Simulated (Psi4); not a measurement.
# CO (carbon monoxide) at wB97M-V/aug-cc-pVTZ

Aim: the energy change on altering one bond length of CO (carbon monoxide) at wB97M-V/aug-cc-pVTZ, from 2 runs. 

The results are computed with Psi4 1.11.

2 further runs of the same task are left out: 2 set aside as unsound or not needed.

**What was measured.**

From NIST CCCBDB, for the gas: dipole moment 0.11 D.

The results are compared with them further down.

**1. The structure to begin with**

The species is CO (2 atoms), meant as a singlet with charge 0. SMILES: `[C-]#[O+]`. The coordinates come from a PBE0-D4/def2-TZVP relaxation.

Bond lengths: C1–O2 1.123 Å.

**2. The energy at wB97M-V/aug-cc-pVTZ**

co.inp reads:

```
memory 1600 mb

molecule m {
  0 1
  C      0.479900    -0.155100     0.247200
  O     -0.479900     0.155100    -0.247200
  symmetry c1
}

set basis aug-cc-pVTZ
set puream true
set e_convergence 1e-09
set d_convergence 1e-08
set scf_type pk
set dft_radial_points 99
set dft_spherical_points 590

energy('wb97m-v')
print_variables()
```

Run with:

```
$ psi4 co.inp co.out -n 1
```

co.out:

```text
[...]
  Running in c1 symmetry.
[...]
  Nuclear repulsion =   22.611783293223233
[...]
  Multiplicity = 1
[...]
  Nalpha       = 7
  Nbeta        = 7
[...]
    Number of basis functions: 92
[...]
   @RKS iter   1:  -113.29610008553293   -6.97979e-01   3.80670e-03 ADIIS/DIIS
[...]
   @RKS iter   9:  -113.33467058318614   -1.37277e-11   4.86578e-09 DIIS
[...]
    Orbital Energies [Eh]
    ---------------------
    Doubly Occupied:
       1A    -19.442578     2A    -10.461798     3A     -1.299292
       4A     -0.694625     5A     -0.587995     6A     -0.587995
       7A     -0.487342
[...]
  @RKS Final Energy:  -113.33467058318614
   => Energetics <=
    Nuclear Repulsion Energy =             22.6117832932232332
    One-Electron Energy =                -198.4621434704664580
    Two-Electron Energy =                  72.5068957706882458
    DFT Exchange-Correlation Energy =     -10.0503219604326937
    Empirical Dispersion Energy =           0.0000000000000000
    VV10 Nonlocal Energy =                  0.0591157838015384
    Total Energy =                       -113.3346705831861385
[...]
 Multipole Moments:
 ------------------------------------------------------------------------------------
     Multipole            Electronic (a.u.)      Nuclear  (a.u.)        Total (a.u.)
 ------------------------------------------------------------------------------------
 L = 1.  Multiply by 2.5417464519 to convert [e a0] to [Debye]
 Dipole X            :          0.0000000            0.0000000            0.0000000
 Dipole Y            :          0.0000000            0.0000000            0.0000000
 Dipole Z            :         -0.0269684           -0.0023137           -0.0292821
 Magnitude           :                                                    0.0292821
[...]
```

It took 28 s on 1 thread of Intel Xeon Platinum 8259CL at 2.50GHz (Skylake/Cascade Lake), shared host; peak memory 0.81 GiB.

**3. The distorted shape at the same level**

co.in reads:

```
memory 1.6 GB

molecule molecule1 {
  0 1
  C      1.247744    -0.403261     0.642722
  O     -0.479900     0.155100    -0.247200
  units angstrom
  symmetry c1
}

set basis aug-cc-pVTZ
set puream true
set e_convergence 1e-09
set d_convergence 1e-08
set scf_type pk
set dft_radial_points 99
set dft_spherical_points 590

energy_value, wavefunction = energy('wb97m-v', return_wfn=True)
print_variables()
```

Run with:

```
$ psi4 -i co.in -o co.out -n 1
```

co.out:

```text
[...]
  Running in c1 symmetry.
[...]
  Nuclear repulsion =   12.562073412143780
[...]
  Multiplicity = 1
[...]
  Nalpha       = 7
  Nbeta        = 7
[...]
    Number of basis functions: 92
[...]
   @RKS iter   1:  -112.36141055792243   -5.98844e-01   1.09932e-02 DIIS/ADIIS
[...]
   @RKS iter  14:  -112.94553204629901   -1.69962e-11   6.28084e-09 DIIS
[...]
    Orbital Energies [Eh]
    ---------------------
    Doubly Occupied:
       1A    -19.414076     2A    -10.640841     3A     -1.024506
       4A     -0.741406     5A     -0.441391     6A     -0.411508
       7A     -0.411508
[...]
  @RKS Final Energy:  -112.94553204629901
   => Energetics <=
    Nuclear Repulsion Energy =             12.5620734121437803
    One-Electron Energy =                -178.7208933956544854
    Two-Electron Energy =                  62.8841935233149059
    DFT Exchange-Correlation Energy =      -9.7304385101343858
    Empirical Dispersion Energy =           0.0000000000000000
    VV10 Nonlocal Energy =                  0.0595329240311882
    Total Energy =                       -112.9455320462990073
[...]
 Multipole Moments:
 ------------------------------------------------------------------------------------
     Multipole            Electronic (a.u.)      Nuclear  (a.u.)        Total (a.u.)
 ------------------------------------------------------------------------------------
 L = 1.  Multiply by 2.5417464519 to convert [e a0] to [Debye]
 Dipole X            :         -0.0000000           -0.0000000           -0.0000000
 Dipole Y            :         -0.0000000            0.0000000           -0.0000000
 Dipole Z            :          1.2331090           -0.0041646            1.2289444
 Magnitude           :                                                    1.2289444
[...]
```

Run time: 41 s. Hardware: 1 thread of Intel Xeon Platinum 8259CL at 2.50GHz (Skylake/Cascade Lake), shared host; peak memory 0.79 GiB.

**4. What came out**

Level: wB97M-V/aug-cc-pVTZ.

| quantity | value |
| --- | --- |
| first shape: total energy | -113.33467 Eh |
| first shape: dipole moment | 0.07 D |
| first shape: HOMO energy | -13.26 eV |
| first shape: LUMO energy | 1.14 eV |
| first shape: HOMO–LUMO gap | 14.40 eV |
| distorted shape: total energy | -112.94553 Eh |
| distorted shape: dipole moment | 3.12 D |
| distorted shape: HOMO energy | -11.20 eV |
| distorted shape: LUMO energy | -3.20 eV |
| distorted shape: HOMO–LUMO gap | 8.00 eV |
| energy change with the C1–O2 bond stretched from 1.123 to 2.022 Å | 10.589 eV |

**Reading.** With the C1–O2 bond stretched from 1.123 to 2.022 Å the energy rises by 10.59 eV (1022 kJ/mol). The first shape isn't relaxed at this level, so the change isn't measured from a minimum. A restricted reference can't describe the breaking bond well at this length. Experiment gives 0.11 D for the dipole moment (NIST CCCBDB), so the computed value is 0.04 D (32 %) too low.
